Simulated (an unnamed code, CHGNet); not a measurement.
**1T (CdI2-type) SnS2: properties by level of theory**

Reference values: lattice constant a 3.646 Å (measured, room temperature, not corrected to a static lattice, sources range from 3.640 to 3.650; as tabulated in Lima et al. (2018), arXiv:1803.05430); lattice parameter c 5.893 Å (measured, room temperature, not corrected to a static lattice; as tabulated in Lima et al. (2018), arXiv:1803.05430).

```
level (code)           lattice constant a (Å)  lattice parameter c (Å)
---------------------  ----------------------  -----------------------
CHGNet 0.3.0 (CHGNet)                   3.727                    6.331
LDA (unnamed code)                            3.632                    5.700
PBEsol+SOC (unnamed code)                     3.650                    6.065
PBE0 (unnamed code)                           3.659                    6.757
```

Differences from the reference values (errors of the level alone only where the reference is corrected to a static lattice):

```csv
level,lattice constant a (%),lattice parameter c (%)
CHGNet 0.3.0,+2.22,+7.43
LDA,-0.38,-3.28
PBEsol+SOC,+0.11,+2.92
PBE0,+0.36,+14.7
```

Nearest: lattice constant a, not ranked (reference at room or unstated temperature); lattice parameter c, not ranked (reference at room or unstated temperature).

Machine-learned potentials (CHGNet 0.3.0) are trained on DFT data, which may include these solids.

Caveats: the cell comes from a level without a dispersion term, which matters for the spacing of layers, chains or molecules (LDA, PBEsol+SOC, PBE0). The unnamed code's density-functional and Hartree–Fock values are scalar-relativistic unless marked +SOC, with PAW data made under PBE.

Differences are worked out from the printed values.

The computed numbers hold no vibrational or temperature effects.

The unnamed code is a program for electronic structure.
